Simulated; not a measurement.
**AlH3+ (doublet): one geometry, many settings at angle H2–Al1–H3 = 122.1°**

What do other methods and options give for AlH3+ (doublet) at this geometry, and how long do they take?

The runs use an electronic-structure code, Gaussian basis; the settings change from run to run.

11 further runs of the same task are left out: 4 for a known fault of the program, 5 that didn't finish, 2 set aside as unsound or not needed.

## (1) The system

The geometry derives from a PBE0/def2-TZVP stationary point (not a proven minimum). One angle is set to the value named; bond lengths are kept.

4 atoms, charge 1, spin multiplicity 2.

Atoms are counted from 1 here; the program's logs count them from 0.

Bond lengths: Al1–H2 1.560 Å, Al1–H3 1.560 Å. Angles: H2–Al1–H3 122.1°.

## (2) NEVPT4(SD)(1,9)/6-31G*

in.yaml

```yaml
crystal:
  periodic: [false, false, false]
  atoms:
    - {symbol: Al, position_ang: [0.000000, 0.017756, 0.000000]}
    - {symbol: H, position_ang: [0.000000, 0.773054, -1.365400]}
    - {symbol: H, position_ang: [0.000000, 0.773052, 1.365401]}
    - {symbol: H, position_ang: [0.000000, -2.021416, -0.000001]}
basis:
  gaussian: {orbitals: "6-31G*"}
total_charge: 1
magnetization: {spin_polarized: false, initial_magnetization: 1}
correlation: {method: fic_nevpt4_sd, electrons: outside_noble_gas, active_space: {window: {electrons: 1, orbitals: 9}}}
```

Run with:

```bash
$ dft run in.yaml --threads 1 --pin off --events-out ev --progress --plain --max-ram 2393MiB
```

Log:

```text
Functional definition: HF
  name "HF"
  cite "Fock, Z. Phys. 61, 126 (1930) doi:10.1007/BF01340294"
  parent pbe
  exchange = exact_x
  correlation = 0
261 factors; integrals over basis functions are off by at most 6.3e-4 eV
mean field evaluation 1: about -6617.8342 eV, gradient 9.1e0 eV
mean field evaluation 2: about -6617.8380 eV, gradient 9.1e0 eV
mean field evaluation 4: about -6618.8957 eV, gradient 1.2e0 eV
mean field evaluation 8: about -6618.9059 eV, gradient 2.8e-4 eV
mean field evaluation 16: about -6616.6934 eV, gradient 5.7e-7 eV
mean field evaluation 32: about -6616.6934 eV, gradient 1.4e-5 eV
mean field -6618.90591374 eV, -243.2403058744 hartree, gradient 4.9e-7 eV, S^2 0.750000; 3 other end points of the search recorded, 0 dependent functions left out
reference -6618.90591374 eV, -243.2403058744 hartree; 8, 7 occupied and 17, 18 virtual orbitals, 261 factors
state -6618.90591374 eV, -243.2403058744 hartree
state -6618.90591374 eV, -243.2403058744 hartree; corrected -6620.37736027 eV, -243.2943805368 hartree
WARN: 8 active orbitals are nearly empty or full. The corrections depend on them more than the energy does, and are more stable in an active space without them
Total energy: -6620.37736027 eV, -243.2943805368 hartree
```

It took 2.7 s on 1 thread of Arm Neoverse N1, shared host; peak memory 0.3 GiB.

From the report: 5 determinants; active occupations 1.00, 0.00, 0.00, 0.00, 0.00, 0.00, 0.00, 0.00, 0.00. The report marks this result as in doubt.

## (3) CCSDT(Q)/6-31++G**

in.yaml

```yaml
crystal:
  periodic: [false, false, false]
  atoms:
    - {symbol: Al, position_ang: [0.000000, 0.017756, 0.000000]}
    - {symbol: H, position_ang: [0.000000, 0.773054, -1.365400]}
    - {symbol: H, position_ang: [0.000000, 0.773052, 1.365401]}
    - {symbol: H, position_ang: [0.000000, -2.021416, -0.000001]}
basis:
  gaussian: {orbitals: "6-31++G**"}
total_charge: 1
magnetization: {spin_polarized: true, initial_magnetization: 1}
hamiltonian: {xc: {name: B3LYP}}
correlation: {method: ccsdt_q, electrons: valence}
output: {forces: true}
```

The command is unchanged.

Log (excerpt; [...] marks lines left out):

```text
Functional definition: B3LYP
  name "B3LYP"
  cite "Stephens, Devlin, Chabalowski & Frisch, J. Phys. Chem. 98, 11623 (1994) doi:10.1021/j100096a001"
  cite "Becke, Phys. Rev. A 38, 3098 (1988) doi:10.1103/PhysRevA.38.3098"
  cite "Lee, Yang & Parr, Phys. Rev. B 37, 785 (1988) doi:10.1103/PhysRevB.37.785"
  cite "Vosko, Wilk & Nusair, Can. J. Phys. 58, 1200 (1980) doi:10.1139/p80-159"
[...]
654 factors; integrals over basis functions are off by at most 2.3e-7 eV
[...]
mean field -6634.18833998 eV, -243.8019246798 hartree, gradient 5.1e-6 eV, S^2 0.755786; 3 other end points of the search recorded, 0 dependent functions left out
5 core orbitals not correlated: weight in the atoms' cores, before any rotation towards them, 1.000 or more for the frozen orbitals, at most 0.000 for the correlated occupied ones
reference -6618.70733704 eV, -243.2330083154 hartree; 3, 2 occupied and 33, 34 virtual orbitals, 654 factors
second order -1.55003208 eV of doubles, -0.17294803 eV of singles
cycle   1  -2.00479381 eV  change   -2.8e-1 eV  update   4.8e-2
[...]
cycle  15  -2.17995536 eV  change    3.7e-7 eV  update   3.0e-7
perturbative correction -0.00044681 eV, -0.0000164198 hartree
[...]
Total energy: -6620.88773921 eV, -243.3131366171 hartree
Atom 0 at     0.000000     0.017756     0.000000 Å, force    -0.000000     1.285336     0.000001 eV/Å
Atom 1 at     0.000000     0.773054    -1.365400 Å, force    -0.000000    -0.704365    -0.495100 eV/Å
Atom 2 at     0.000000     0.773052     1.365401 Å, force     0.000000    -0.704366     0.495099 eV/Å
Atom 3 at     0.000000    -2.021416    -0.000001 Å, force     0.000000     0.123396     0.000000 eV/Å
Dipole moment:    -0.000000    -0.543732    -0.000000 e Å
```

It took 52 s on 1 thread of Arm Neoverse N1, shared host; peak memory 0.55 GiB.

From the report: ⟨S²⟩ of the determinant 0.756 (pure doublet: 0.75); correlation -2.1804 eV; T1 0.034; largest double amplitude 0.06. The orbitals are Kohn-Sham ones, so correlation energy and T1 don't compare with those on Hartree-Fock orbitals.

## (4) CCSDT on ROHF/def2-SVP

in.yaml

```yaml
crystal:
  periodic: [false, false, false]
  atoms:
    - {symbol: Al, position_ang: [0.000000, 0.017756, 0.000000]}
    - {symbol: H, position_ang: [0.000000, 0.773054, -1.365400]}
    - {symbol: H, position_ang: [0.000000, 0.773052, 1.365401]}
    - {symbol: H, position_ang: [0.000000, -2.021416, -0.000001]}
basis:
  gaussian: {orbitals: def2-SVP}
total_charge: 1
magnetization: {spin_polarized: false, initial_magnetization: 1}
correlation: {method: ccsdt, electrons: outside_noble_gas}
scf: {lower_state_search: off}
output: {forces: true}
```

Same command.

Log (excerpt; [...] marks lines left out):

```text
Functional definition: HF
  name "HF"
  cite "Fock, Z. Phys. 61, 126 (1930) doi:10.1007/BF01340294"
  parent pbe
[...]
532 factors; integrals over basis functions are off by at most 1.8e-7 eV
[...]
mean field -6617.26816172 eV, -243.1801195977 hartree, gradient 5.8e-7 eV, S^2 0.750000; 0 other end points of the search recorded, 0 dependent functions left out
5 core orbitals not correlated: weight in the atoms' cores, before any rotation towards them, 1.000 or more for the frozen orbitals, at most 0.000 for the correlated occupied ones
reference -6617.26816172 eV, -243.1801195977 hartree; 3, 2 occupied and 25, 26 virtual orbitals, 532 factors
second order -1.46397415 eV of doubles, -0.00802901 eV of singles
cycle   1  -1.80871277 eV  change   -3.4e-1 eV  update   5.2e-2
[...]
cycle  15  -2.02434919 eV  change    4.6e-7 eV  update   4.7e-7
[...]
Total energy: -6619.29251091 eV, -243.2545130582 hartree
Atom 0 at     0.000000     0.017756     0.000000 Å, force     0.000000     1.238522     0.000001 eV/Å
Atom 1 at     0.000000     0.773054    -1.365400 Å, force    -0.000000    -0.712027    -0.497291 eV/Å
Atom 2 at     0.000000     0.773052     1.365401 Å, force     0.000000    -0.712028     0.497290 eV/Å
Atom 3 at     0.000000    -2.021416    -0.000001 Å, force    -0.000000     0.185533     0.000000 eV/Å
Dipole moment:    -0.000000    -0.570119    -0.000000 e Å
Checks for a lower state left out: starts, cluster_reference, orbital_swaps, neighbouring_geometries, increment
```

Run time: 11 s. Hardware: 1 thread of Arm Neoverse N1, shared host.

From the report: correlation -2.0243 eV; T1 0.030; largest double amplitude 0.06.

## (5) CCSDT/cc-pVDZ

Changes to in.yaml since step 4:

```diff
@@ -8,7 +8,9 @@
 basis:
-  gaussian: {orbitals: def2-SVP}
+  gaussian: {orbitals: cc-pVDZ, point_charges: [{charge: -0.50, position_ang: [3.189, -0.536, 0.953]}]}
 total_charge: 1
 magnetization: {spin_polarized: false, initial_magnetization: 1}
-correlation: {method: ccsdt, electrons: outside_noble_gas}
-scf: {lower_state_search: off}
+hamiltonian: {xc: {name: B3LYP}}
+correlation: {method: ccsdt, electrons: outside_noble_gas, diis_vectors: 2}
+accuracy: high
+scf: {lower_state_search: light}
 output: {forces: true}
```

Same command.

Log (excerpt; [...] marks lines left out):

```text
Functional definition: B3LYP
  name "B3LYP"
  cite "Stephens, Devlin, Chabalowski & Frisch, J. Phys. Chem. 98, 11623 (1994) doi:10.1021/j100096a001"
  cite "Becke, Phys. Rev. A 38, 3098 (1988) doi:10.1103/PhysRevA.38.3098"
  cite "Lee, Yang & Parr, Phys. Rev. B 37, 785 (1988) doi:10.1103/PhysRevB.37.785"
  cite "Vosko, Wilk & Nusair, Can. J. Phys. 58, 1200 (1980) doi:10.1139/p80-159"
[...]
673 factors; integrals over basis functions are off by at most 3.8e-9 eV
[...]
mean field -6636.70702246 eV, -243.8944845538 hartree, gradient 7.8e-9 eV, S^2 0.750000; 1 other end points of the search recorded, 0 dependent functions left out
5 core orbitals not correlated: weight in the atoms' cores, before any rotation towards them, 1.000 or more for the frozen orbitals, at most 0.000 for the correlated occupied ones
reference -6621.35220408 eV, -243.3302053862 hartree; 3, 2 occupied and 25, 26 virtual orbitals, 673 factors
second order -1.60527227 eV of doubles, -0.18916316 eV of singles
cycle   1  -2.12562708 eV  change   -3.3e-1 eV  update   5.0e-2
[...]
cycle  50  -2.31309230 eV  change   2.1e-10 eV  update  5.2e-10
[...]
Total energy: -6623.66529638 eV, -243.4152099602 hartree
Atom 0 at     0.000000     0.017756     0.000000 Å, force     0.938969     1.194681     0.245688 eV/Å
Atom 1 at     0.000000     0.773054    -1.365400 Å, force    -0.097920    -0.673375    -0.590573 eV/Å
Atom 2 at     0.000000     0.773052     1.365401 Å, force    -0.188937    -0.643809     0.565486 eV/Å
Atom 3 at     0.000000    -2.021416    -0.000001 Å, force     0.037251     0.094558     0.024378 eV/Å
Dipole moment:     0.095091    -0.594035     0.032374 e Å
```

It took 35 s on 1 thread of Arm Neoverse N1, shared host.

From the report: correlation -2.3131 eV; T1 0.032; largest double amplitude 0.05. The orbitals are Kohn-Sham ones, so correlation energy and T1 don't compare with those on Hartree-Fock orbitals.

## (6) CCSDTQ/STO-3G

in.yaml

```yaml
crystal:
  periodic: [false, false, false]
  atoms:
    - {symbol: Al, position_ang: [0.000000, 0.017756, 0.000000]}
    - {symbol: H, position_ang: [0.000000, 0.773054, -1.365400]}
    - {symbol: H, position_ang: [0.000000, 0.773052, 1.365401]}
    - {symbol: H, position_ang: [0.000000, -2.021416, -0.000001]}
basis:
  gaussian: {orbitals: STO-3G}
total_charge: 1
magnetization: {spin_polarized: false, initial_magnetization: 1}
hamiltonian: {xc: {name: PBE}}
correlation: {method: ccsdtq, electrons: all}
```

The command is unchanged.

Log (excerpt; [...] marks lines left out):

```text
Functional definition: PBE
  name "PBE"
  cite "Perdew, Burke & Ernzerhof, Phys. Rev. Lett. 77, 3865 (1996) doi:10.1103/PhysRevLett.77.3865"
  parent pbe
[...]
182 factors; integrals over basis functions are off by at most 3.0e-8 eV
[...]
mean field -6551.48689649 eV, -240.7627026888 hartree, gradient 1.9e-6 eV, S^2 0.750000; 1 other end points of the search recorded, 0 dependent functions left out
[...]
reference -6541.56515178 eV, -240.3980852959 hartree; 8, 7 occupied and 4, 5 virtual orbitals, 182 factors
second order -1.18403248 eV of doubles, -0.32648895 eV of singles
cycle   1  -1.78965058 eV  change   -2.8e-1 eV  update   5.8e-2
[...]
cycle  13  -2.02434677 eV  change   -7.0e-7 eV  update   1.3e-6
Total energy: -6543.58949855 eV, -240.4724786675 hartree
```

Run time: 92 s. Hardware: 1 thread of Arm Neoverse N1, shared host; peak memory 0.95 GiB.

From the report: correlation -2.0243 eV; T1 0.024; largest double amplitude 0.07. The orbitals are Kohn-Sham ones, so correlation energy and T1 don't compare with those on Hartree-Fock orbitals.

## (7) CCSDT on UHF/aug-cc-pVDZ

Changes to in.yaml since step 6:

```diff
@@ -8,6 +8,6 @@
 basis:
-  gaussian: {orbitals: STO-3G}
+  gaussian: {orbitals: aug-cc-pVDZ}
 total_charge: 1
-magnetization: {spin_polarized: false, initial_magnetization: 1}
-hamiltonian: {xc: {name: PBE}}
-correlation: {method: ccsdtq, electrons: all}
+magnetization: {spin_polarized: true, initial_magnetization: 1}
+correlation: {method: ccsdt, electrons: valence}
+output: {forces: true}
```

Same command.

Log (excerpt; [...] marks lines left out):

```text
Functional definition: HF
  name "HF"
  cite "Fock, Z. Phys. 61, 126 (1930) doi:10.1007/BF01340294"
  parent pbe
[...]
912 factors; integrals over basis functions are off by at most 2.5e-7 eV
[...]
mean field -6619.48710509 eV, -243.2616642626 hartree, gradient 1.8e-6 eV, S^2 0.755920; 1 other end points of the search recorded, 0 dependent functions left out
determinant -6619.48710509 eV, -243.2616642626 hartree, with singles and doubles -6621.56905777 eV, -243.3381746124 hartree
determinant -6617.72516796 eV, -243.1969142672 hartree, with singles and doubles -6620.10317545 eV, -243.2843044308 hartree
5 core orbitals not correlated: weight in the atoms' cores, before any rotation towards them, 1.000 or more for the frozen orbitals, at most 0.000 for the correlated occupied ones
reference -6619.48710509 eV, -243.2616642626 hartree; 3, 2 occupied and 46, 47 virtual orbitals, 912 factors
second order -1.51477511 eV of doubles, -0.00000000 eV of singles
cycle   1  -1.87157323 eV  change   -3.6e-1 eV  update   5.3e-2
[...]
cycle  16  -2.09676849 eV  change   -7.7e-9 eV  update   3.8e-7
[...]
Total energy: -6621.58387358 eV, -243.3387190834 hartree
Atom 0 at     0.000000     0.017756     0.000000 Å, force     0.000000     1.254162     0.000001 eV/Å
Atom 1 at     0.000000     0.773054    -1.365400 Å, force    -0.000000    -0.637880    -0.639743 eV/Å
Atom 2 at     0.000000     0.773052     1.365401 Å, force     0.000000    -0.637881     0.639742 eV/Å
Atom 3 at     0.000000    -2.021416    -0.000001 Å, force     0.000000     0.021598     0.000000 eV/Å
Dipole moment:    -0.000000    -0.579096    -0.000000 e Å
```

Run time: 100 s. Hardware: 1 thread of Arm Neoverse N1, shared host; peak memory 0.64 GiB.

From the report: ⟨S²⟩ of the determinant 0.756 (pure doublet: 0.75); correlation -2.0968 eV; T1 0.022; largest double amplitude 0.05.

## (8) The runs in one table

Where basis and cores are those of an earlier FCI/aug-cc-pVDZ run (-6621.5845 eV), and the state is the same kind, the miss against it is given. † marks a result that the program doubts.

| level | correlated | functions | energy (eV) | from FCI (meV) | time |
| --- | --- | --- | --- | --- | --- |
| NEVPT4(SD)(1,9)/6-31G* † | outside noble gas | 25 | -6620.3774 |  | 2.7 s |
| CCSDT(Q)/6-31++G** (on B3LYP orbitals) | valence | 41 | -6620.8877 |  | 52 s |
| CCSDT on ROHF/def2-SVP | outside noble gas | 33 | -6619.2925 |  | 11 s |
| CCSDT/cc-pVDZ (beside a point charge, on B3LYP orbitals) | outside noble gas | 33 | -6623.6653 |  | 35 s |
| CCSDTQ/STO-3G (on PBE orbitals) | all | 12 | -6543.5895 |  | 92 s |
| CCSDT on UHF/aug-cc-pVDZ | valence | 54 | -6621.5839 | 0.6 | 100 s |

## (9) Summary of results

| quantity | value |
| --- | --- |
| runs | 6 |
| quickest | NEVPT4(SD)(1,9)/6-31G* †, 2.7 s |
| slowest | CCSDT on UHF/aug-cc-pVDZ, 100 s |

**Reading.** Total energies in different bases, with other cores or another treatment of relativity can't be set against each other. CCSDT on UHF/aug-cc-pVDZ took 37 times as long as NEVPT4(SD)(1,9)/6-31G* †; the jobs differ in more than the method.
